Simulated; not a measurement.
fcc Pt, treated with r²SCAN (PAW).

Run with plane-wave cutoff 600 eV, 28×28×28 k mesh, Fermi–Dirac smearing 0.052 eV (set by the program), scalar-relativistic PAW data made under PBE.

Computed at the level's own relaxed cell.

```yaml
crystal:
  lattice:
    - [0.00000, 1.97017, 1.97017]
    - [1.97017, 0.00000, 1.97017]
    - [1.97017, 1.97017, 0.00000]
  atoms:
    - { symbol: Pt, position: [0.00000, 0.00000, 0.00000] }
```

Problem. Give the elastic tensor (Voigt notation, GPa, ions relaxed, in the Cartesian axes of the cell as printed).

Solution. 
```
  329.4   242.5   242.5     0.0     0.0     0.0
  242.5   329.4   242.5     0.0     0.0     0.0
  242.5   242.5   329.4     0.0     0.0     0.0
    0.0     0.0     0.0    58.7     0.0     0.0
    0.0     0.0     0.0     0.0    58.7     0.0
    0.0     0.0     0.0     0.0     0.0    58.7
```

Measured, for comparison: elastic constant C11 358 GPa, elastic constant C12 254 GPa, elastic constant C44 77.4 GPa (0 K, low-temperature values given for 0 K; zero-point effects included; as tabulated in Li et al. (2021), arXiv:2102.01972). Computed (rounded) less measured: elastic constant C11 -8 %, elastic constant C12 -5 %, elastic constant C44 -24 %.

Spin–orbit coupling is not included.

The computed numbers hold no vibrational or temperature effects.
